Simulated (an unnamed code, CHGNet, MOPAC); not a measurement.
# Ladder of methods for the lattice constant a of zinc-blende CuI

Reference value: 6.053 ± 0.003 Å (measured, temperature not stated, not corrected to a static lattice, our sources range from 6.044 to 6.054; as tabulated in arXiv:2305.18931).

```
level (code)                             value (Å)  difference (%)
---------------------------------------  ---------  --------------
PM7 semi-empirical Hartree-Fock (MOPAC)      6.273           +3.63
CHGNet 0.3.0                                 6.055           +0.03
LDA (unnamed code)                                 5.862           -3.16
BLYP (unnamed code)                                6.251           +3.27
PBE (unnamed code)                                 6.079           +0.43
PBEsol-D3(BJ) (unnamed code)                       5.860           -3.19
r²SCAN+SOC (unnamed code)                          6.025           -0.46
HSE06 (unnamed code)                               6.094           +0.68
Hartree–Fock (unnamed code)                        6.638           +9.66
```

The reference's temperature isn't stated, so close values are not ranked against it. Off by more than 1.25 %, or 1.75 % on the side where a correction would as a rule narrow the miss (bounds picked here): Hartree–Fock (+9.66 %), PM7 semi-empirical Hartree-Fock (MOPAC) (+3.63 %), BLYP (+3.27 %), PBEsol-D3(BJ) (-3.19 %), LDA (-3.16 %).

The measured value isn't corrected to a static lattice, so vibrations enter the comparison. A static lattice is as a rule a little smaller than the measured one.  PM7 semi-empirical Hartree-Fock (MOPAC): the method was fitted mainly to molecules. PM7 semi-empirical Hartree-Fock (MOPAC): the run uses a supercell at the zone centre in place of a k mesh. BLYP, Hartree–Fock: the cell's volume is over a tenth larger than the measured one. The structure was held in zinc blende with only the volume free, so this is no change of phase. Cutoffs and k meshes differ between the levels. The unnamed code's density-functional and Hartree–Fock values are scalar-relativistic unless marked +SOC, with PAW data made under PBE.

Machine-learned potentials (CHGNet 0.3.0) are trained on DFT data: a solid inside that data is no test of them.

Differences are worked out from the printed values.

The unnamed code is a first-principles code.
